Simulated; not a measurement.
**Si2H6 (singlet): one geometry, many settings at distance Si1–H5 along a hydrogen transfer = 1.984 Å**

What do other methods and options give for Si2H6 (singlet) at this geometry, and how long do they take?

Program: an electronic-structure code, Gaussian basis. Level of theory: the settings change from run to run. These are calculated values, not measurements.

7 further runs of the same task are left out: 1 for a known fault of the program, 5 that didn't finish, 1 set aside as unsound or not needed.

### Step 1. The geometry

The geometry derives from fragments relaxed apart (PBE0/def2-TZVP) and kept rigid, so it is no stationary point. A hydrogen atom is moved between rigid fragments.

8 atoms, charge 0, spin multiplicity 1.

Atoms are counted from 1 here; the program's logs count them from 0.

Bond lengths: Si1–H2 1.485 Å, Si1–H3 1.485 Å, Si1–H4 1.485 Å, Si6–H7 1.526 Å, Si6–H8 1.526 Å. Angles: H2–Si1–H3 109.5°, H2–Si1–H4 109.5°, H3–Si1–H4 109.5°, H7–Si6–H8 91.2°.

### Step 2. BCCD(T) on RHF/cc-pVDZ

in.yaml reads:

```yaml
crystal:
  periodic: [false, false, false]
  atoms:
    - {symbol: Si, position_ang: [-1.865881, 0.028327, 0.000001]}
    - {symbol: H, position_ang: [-2.360753, 1.428035, 0.000001]}
    - {symbol: H, position_ang: [-2.360752, -0.671527, 1.212184]}
    - {symbol: H, position_ang: [-2.360753, -0.671527, -1.212182]}
    - {symbol: H, position_ang: [0.118119, 0.028327, 0.000000]}
    - {symbol: Si, position_ang: [1.933119, 0.028327, -0.000001]}
    - {symbol: H, position_ang: [2.545300, -0.845957, 1.090012]}
    - {symbol: H, position_ang: [2.545299, -0.845957, -1.090013]}
basis:
  gaussian: {orbitals: cc-pVDZ, fitting: {mean_field: def2-universal-jkfit}, point_charges: [{charge: -1.00, position_ang: [7.204, 0.924, 0.742]}]}
magnetization: {spin_polarized: false}
correlation: {method: bccd_t, electrons: outside_noble_gas}
```

The run is started by

```sh
> dft run in.yaml --threads 1 --pin off --events-out ev --progress --plain --max-ram 2393MiB
```

The program printed:

```text
Functional definition: HF
  name "HF"
  cite "Fock, Z. Phys. 61, 126 (1930) doi:10.1007/BF01340294"
  parent pbe
  exchange = exact_x
  correlation = 0
364 factors; integrals over basis functions are off by at most 3.8e-1 eV
mean field evaluation 1: about -15814.4789 eV, gradient 1.2e1 eV
mean field evaluation 2: about -15815.3104 eV, gradient 3.4e0 eV
mean field evaluation 4: about -15815.4116 eV, gradient 3.0e-1 eV
mean field evaluation 8: about -15814.4795 eV, gradient 1.2e1 eV
mean field -15815.41356161 eV, -581.2057283166 hartree, gradient 8.0e-7 eV, S^2 0.000000; 0 other end points of the search recorded, 0 dependent functions left out; unrestricted orbitals would lower it
mean field evaluation 16: about -15815.8476 eV, gradient 2.9e-2 eV
10 core orbitals not correlated: weight in the atoms' cores, before any rotation towards them, 1.000 or more for the frozen orbitals, at most 0.000 for the correlated occupied ones
reference -15815.41356161 eV, -581.2057283166 hartree; 7, 7 occupied and 49, 49 virtual orbitals, 364 factors
second order -6.02967305 eV of doubles, -0.00000000 eV of singles
cycle   1  -7.14490903 eV  change    -1.1e0 eV  update   9.5e-2
cycle   2  -7.56677538 eV  change   -4.2e-1 eV  update   4.0e-2
cycle   3  -7.62178748 eV  change   -5.5e-2 eV  update   2.0e-2
cycle   4  -7.61299608 eV  change    8.8e-3 eV  update   1.0e-2
cycle   5  -7.61166432 eV  change    1.3e-3 eV  update   4.6e-3
cycle   6  -7.61078395 eV  change    8.8e-4 eV  update   2.1e-3
cycle   7  -7.61057023 eV  change    2.1e-4 eV  update   9.6e-4
cycle   8  -7.61075596 eV  change   -1.9e-4 eV  update   4.2e-4
cycle   9  -7.61065360 eV  change    1.0e-4 eV  update   1.9e-4
cycle  10  -7.61057123 eV  change    8.2e-5 eV  update   7.0e-5
cycle  11  -7.61059481 eV  change   -2.4e-5 eV  update   2.6e-5
cycle  12  -7.61060143 eV  change   -6.6e-6 eV  update   1.0e-5
perturbative correction -0.25299375 eV, -0.0092973490 hartree
Total energy: -15823.27715679 eV, -581.4947101094 hartree
```

Run time: 1.4 s. Hardware: 1 thread of Arm Neoverse V1, shared host.

From the report: correlation -7.8636 eV; largest double amplitude 0.19.

### Step 3. CISD/cc-pVDZ

Changes to in.yaml since step 2:

```diff
@@ -12,4 +12,4 @@
 basis:
-  gaussian: {orbitals: cc-pVDZ, fitting: {mean_field: def2-universal-jkfit}, point_charges: [{charge: -1.00, position_ang: [7.204, 0.924, 0.742]}]}
-magnetization: {spin_polarized: false}
-correlation: {method: bccd_t, electrons: outside_noble_gas}
+  gaussian: {orbitals: cc-pVDZ}
+correlation: {active_space: {ras: {orbitals: [7, 0, 49], electrons: 14, max_holes: 2, max_particles: 2}, fixed_orbitals: true}}
+accuracy: high
```

Launched as before.

The program printed:

```text
Functional definition: HF
  name "HF"
  cite "Fock, Z. Phys. 61, 126 (1930) doi:10.1007/BF01340294"
  parent pbe
  exchange = exact_x
  correlation = 0
1491 factors; integrals over basis functions are off by at most 3.6e-9 eV
mean field evaluation 1: about -15814.4048 eV, gradient 1.2e1 eV
mean field evaluation 2: about -15814.4149 eV, gradient 1.2e1 eV
mean field evaluation 4: about -15815.4069 eV, gradient 1.2e0 eV
mean field evaluation 8: about -15815.4165 eV, gradient 2.9e-3 eV
mean field -15815.41645133 eV, -581.2058345121 hartree, gradient 2.0e-8 eV, S^2 0.000000; 0 other end points of the search recorded, 0 dependent functions left out
reference -15815.41645133 eV, -581.2058345121 hartree; 17, 17 occupied and 49, 49 virtual orbitals, 1491 factors
state -15822.12826718 eV, -581.4524891951 hartree
Total energy: -15822.12826718 eV, -581.4524891951 hartree
```

It took 3.9 s on 1 thread of Arm Neoverse V1, shared host.

From the report: 84,724 determinants.

### Step 4. CCSD(T) on RHF/cc-pVDZ

Changes to in.yaml since step 3:

```diff
@@ -13,3 +13,3 @@
   gaussian: {orbitals: cc-pVDZ}
-correlation: {active_space: {ras: {orbitals: [7, 0, 49], electrons: 14, max_holes: 2, max_particles: 2}, fixed_orbitals: true}}
-accuracy: high
+magnetization: {spin_polarized: false}
+correlation: {method: ccsd_t, electrons: valence, diis_vectors: 4}
```

The command is unchanged.

The program printed:

```text
Functional definition: HF
  name "HF"
  cite "Fock, Z. Phys. 61, 126 (1930) doi:10.1007/BF01340294"
  parent pbe
  exchange = exact_x
  correlation = 0
626 factors; integrals over basis functions are off by at most 1.5e-3 eV
mean field evaluation 1: about -15814.4159 eV, gradient 1.2e1 eV
mean field evaluation 2: about -15814.4183 eV, gradient 1.2e1 eV
mean field evaluation 4: about -15815.4065 eV, gradient 1.2e0 eV
mean field evaluation 8: about -15815.4164 eV, gradient 2.4e-3 eV
mean field evaluation 16: about -15815.4164 eV, gradient 3.0e-6 eV
mean field -15815.41639848 eV, -581.2058325700 hartree, gradient 3.0e-6 eV, S^2 0.000000; 0 other end points of the search recorded, 0 dependent functions left out; unrestricted orbitals would lower it
10 core orbitals not correlated: weight in the atoms' cores, before any rotation towards them, 1.000 or more for the frozen orbitals, at most 0.000 for the correlated occupied ones
reference -15815.41639848 eV, -581.2058325700 hartree; 7, 7 occupied and 49, 49 virtual orbitals, 626 factors
second order -6.01187250 eV of doubles, -0.00000000 eV of singles
cycle   1  -7.10200478 eV  change    -1.1e0 eV  update   9.4e-2
cycle   2  -7.53836688 eV  change   -4.4e-1 eV  update   4.0e-2
cycle   3  -7.59582930 eV  change   -5.7e-2 eV  update   2.0e-2
cycle   4  -7.59380955 eV  change    2.0e-3 eV  update   1.1e-2
cycle   5  -7.59437067 eV  change   -5.6e-4 eV  update   5.2e-3
cycle   6  -7.59367295 eV  change    7.0e-4 eV  update   2.6e-3
cycle   7  -7.59417227 eV  change   -5.0e-4 eV  update   1.4e-3
cycle   8  -7.59447030 eV  change   -3.0e-4 eV  update   6.7e-4
cycle   9  -7.59483016 eV  change   -3.6e-4 eV  update   2.6e-4
cycle  10  -7.59489681 eV  change   -6.7e-5 eV  update   1.4e-4
cycle  11  -7.59488484 eV  change    1.2e-5 eV  update   5.5e-5
cycle  12  -7.59488787 eV  change   -3.0e-6 eV  update   2.9e-5
cycle  13  -7.59489750 eV  change   -9.6e-6 eV  update   9.8e-6
cycle  14  -7.59490898 eV  change   -1.1e-5 eV  update   4.1e-6
cycle  15  -7.59491433 eV  change   -5.4e-6 eV  update   1.1e-6
perturbative correction -0.23335573 eV, -0.0085756649 hartree
Total energy: -15823.24466854 eV, -581.4935161884 hartree
```

Wall time 1.4 s (1 thread of Arm Neoverse V1, shared host).

From the report: correlation -7.8283 eV; T1 0.023; largest double amplitude 0.17.

### Step 5. MP2 on RHF/6-31G

Changes to in.yaml since step 4:

```diff
@@ -12,4 +12,5 @@
 basis:
-  gaussian: {orbitals: cc-pVDZ}
+  gaussian: {orbitals: 6-31G}
 magnetization: {spin_polarized: false}
-correlation: {method: ccsd_t, electrons: valence, diis_vectors: 4}
+correlation: {method: mp2, electrons: valence}
+output: {forces: true}
```

The command is unchanged.

The program printed:

```text
Functional definition: HF
  name "HF"
  cite "Fock, Z. Phys. 61, 126 (1930) doi:10.1007/BF01340294"
  parent pbe
  exchange = exact_x
  correlation = 0
472 factors; integrals over basis functions are off by at most 1.8e-4 eV
mean field evaluation 1: about -15811.6839 eV, gradient 1.0e1 eV
mean field evaluation 2: about -15811.6868 eV, gradient 1.0e1 eV
mean field evaluation 4: about -15812.3698 eV, gradient 9.2e-1 eV
mean field evaluation 8: about -15812.3770 eV, gradient 9.2e-3 eV
mean field -15812.37697753 eV, -581.0941359103 hartree, gradient 1.1e-6 eV, S^2 0.000000; 0 other end points of the search recorded, 0 dependent functions left out; unrestricted orbitals would lower it
mean field evaluation 16: about -15812.6958 eV, gradient 1.3e0 eV
10 core orbitals not correlated: weight in the atoms' cores, before any rotation towards them, 1.000 or more for the frozen orbitals, at most 0.000 for the correlated occupied ones
reference -15812.37697753 eV, -581.0941359103 hartree; 7, 7 occupied and 21, 21 virtual orbitals, 472 factors
second order -3.25038737 eV of doubles, -0.00000000 eV of singles
the calculation of the forces begins
Total energy: -15815.62736490 eV, -581.2135854428 hartree
Atom 0 at    -1.865881     0.028327     0.000001 Å, force     1.695657    -0.329907     0.000000 eV/Å
Atom 1 at    -2.360753     1.428035     0.000001 Å, force     0.167336     0.428114    -0.000000 eV/Å
Atom 2 at    -2.360752    -0.671527     1.212184 Å, force     0.007808    -0.204116     0.357729 eV/Å
Atom 3 at    -2.360753    -0.671527    -1.212182 Å, force     0.007808    -0.204116    -0.357729 eV/Å
Atom 4 at     0.118119     0.028327     0.000000 Å, force    -1.879738     0.072239    -0.000000 eV/Å
Atom 5 at     1.933119     0.028327    -0.000001 Å, force     0.526387     0.816560     0.000000 eV/Å
Atom 6 at     2.545300    -0.845957     1.090012 Å, force    -0.262630    -0.289387     0.510132 eV/Å
Atom 7 at     2.545299    -0.845957    -1.090013 Å, force    -0.262630    -0.289387    -0.510132 eV/Å
Dipole moment:    -0.353054    -0.061836    -0.000000 e Å
```

Wall time 0.63 s (1 thread of Arm Neoverse V1, shared host).

[end of part 1 of 2]
